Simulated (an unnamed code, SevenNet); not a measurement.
## Ladder of methods for the bulk modulus B0 of chalcopyrite AgGaS₂

Reference value: 67 GPa (measured, temperature not stated, no zero-point or thermal correction, sources range from 60.0 to 72.2; as tabulated in Toher et al. (2017), arXiv:1611.05714).

```
level (code)              value (GPa)  cell (Å³/atom)
------------------------  -----------  --------------
SevenNet-0 (SevenNet)             [?]           22.16
SevenNet-l3i5 (SevenNet)         60.2           22.19
LDA (unnamed code)                     80.8           20.27
PBE (unnamed code)                     60.5           22.13
PBEsol (unnamed code)                   [?]           20.96
r²SCAN (unnamed code)                  68.3           21.52
```

Problem. Fill in the missing entries.

Solution. 
- SevenNet-0 (SevenNet), value (GPa): 55.7
- PBEsol (unnamed code), value (GPa): 72.3

Differences against the reference: SevenNet-0 -16.9 %, SevenNet-l3i5 -10.1 %, LDA +21 %, PBE -9.7 %, PBEsol +7.9 %, r²SCAN +1.9 %.

The reference's temperature isn't stated, so close values are not ranked against it.

The measured value isn't corrected to a static lattice, so vibrations enter the comparison. A static lattice is as a rule stiffer than a warm one, by over a tenth in soft solids.  Each level is taken at its own relaxed cell. Cutoffs differ between the levels. The unnamed code's density-functional and Hartree–Fock values are scalar-relativistic unless marked +SOC, with PAW data made under PBE.

Machine-learned potentials (SevenNet-0, SevenNet-l3i5) are trained on DFT data, which may include these solids.

Differences are worked out from the printed values.
